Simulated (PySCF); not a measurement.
## Isomerisation enthalpies of C4H9NO

**What was measured.**

CRC Handbook of Chemistry and Physics lists, for the gas at 298.15 K: enthalpy of formation of `CC(C)C(N)=O` -282.6 kJ/mol; enthalpy of formation of `CCCC(N)=O` -282 kJ/mol; enthalpy of formation of `CC(=O)N(C)C` (N,N-dimethylacetamide) -228 kJ/mol.

The results are set against them at the end.

Differences of these values give the isomerisation enthalpies. Geometries: PBE0-D3(BJ)/def2-TZVP; runs in PySCF, gas phase, with a dispersion term only where the level names one. Total electronic energies (Eh):

| SMILES | PBE0-D3(BJ)/def2-TZVP | B97-2/pcSseg-2 | KT3/pcSseg-2 | PBE0/pcSseg-2 |
| --- | --- | --- | --- | --- |
| CC(C)C(N)=O | -287.63201 | -287.85642 | -292.31604 | -287.62467 |
| CCCC(N)=O | -287.63075 | -287.85626 | -292.31543 | -287.62412 |
| CC(=O)N(C)C | -287.61287 | -287.83640 | -292.29722 | -287.60478 |

Zero-point and thermal terms are left out, so the computed numbers are electronic energies.

**Comparison with experiment**

Relative to `CC(C)C(N)=O`, the lowest by measurement, in kJ/mol (measured: enthalpies at 298.15 K; computed: electronic energies):

```
     SMILES  measured  PBE0-D3(BJ)/def2-TZVP  B97-2/pcSseg-2  KT3/pcSseg-2  PBE0/pcSseg-2
CC(C)C(N)=O       0.0                    0.0             0.0           0.0            0.0
  CCCC(N)=O       0.6                    3.3             0.4           1.6            1.5
CC(=O)N(C)C      54.6                   50.3            52.6          49.4           52.2
```

Measured values: -282.6 kJ/mol (298.15 K; CRC Handbook of Chemistry and Physics) for the first row; the others come from the same table. Mean unsigned miss over the other isomers: B97-2/pcSseg-2 1.1, PBE0/pcSseg-2 1.6, KT3/pcSseg-2 3.1, PBE0-D3(BJ)/def2-TZVP 3.5 kJ/mol. The two lowest measured values lie only 0.6 kJ/mol apart, so their order may not be settled by the table. One conformer stands for `CC(C)C(N)=O`, `CCCC(N)=O` and `CC(=O)N(C)C`, not necessarily the lowest, while the measurement averages over conformers. Where a level misses, the cause wasn't examined.

The values belong to the conformer `[CH3:1][CH2:2][CH2:3][C:4]([NH2:5])=[O:6]`: C1–C2–C3–C4 180°, C2–C3–C4–N5 -176°, H–N5–C4–C3 2°, H–N5–C4–C3 180°.

Wall time of the runs with 15 atoms in the input: B97-2/pcSseg-2 NMR shielding (3 runs), 29 to 49 s each; PBE0/pcSseg-2 NMR shielding (3 runs), 30 to 54 s each; KT3/pcSseg-2 NMR shielding (3 runs), 48 to 80 s each; PBE0-D3(BJ)/def2-TZVP geometry optimisation (3 runs), 2.5 to 5.3 min each. They ran on one thread of AMD EPYC 9R45 or Arm Neoverse V1. The times give a sense of scale, and aren't a controlled comparison. The hosts were shared with other jobs.
